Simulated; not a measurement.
According to DFT-r²SCAN with PAW potentials, Ge in the diamond structure (Fd-3m) relaxes to a = 5.673 Å. Ge has 4 nearest neighbours from 2.46 Å (tetrahedral).

The Kohn–Sham gap is 0.36 eV (direct). The valence maximum lies at Γ and the conduction minimum at Γ. The electron mass is 0.017 mₑ (isotropic).

An equation-of-state fit gives a bulk modulus of 70.7 GPa. The relaxed-ion elastic constants in GPa are C11 = 127, C12 = 44.0, C44 = 67.5. The elastic constants imply a Debye temperature near 376 K.

Measured, for comparison: gap (eV) 0.79 [static lattice; as given in Anna Miglio, Véronique Brousseau-Couture, Emile Godbout et al., npj Computational Materials (2020), arXiv:2011.12765] against 0.36 (no spin–orbit coupling); a (Å) 5.644 [static lattice; 0 K; as given in Daniel Mejia-Rodriguez, S. B. Trickey, Physical review. B. (2018), arXiv:1807.09216] against 5.673; B₀ (GPa) 77.3 [static lattice; 0 K; as given in arXiv:2110.11888] against 70.7. The calculation is for a static lattice.

The cell was relaxed with r²SCAN under the symmetry of its start. Spin–orbit coupling is left out wherever it is not named.

Potentials: the later of the program's two PAW sets.
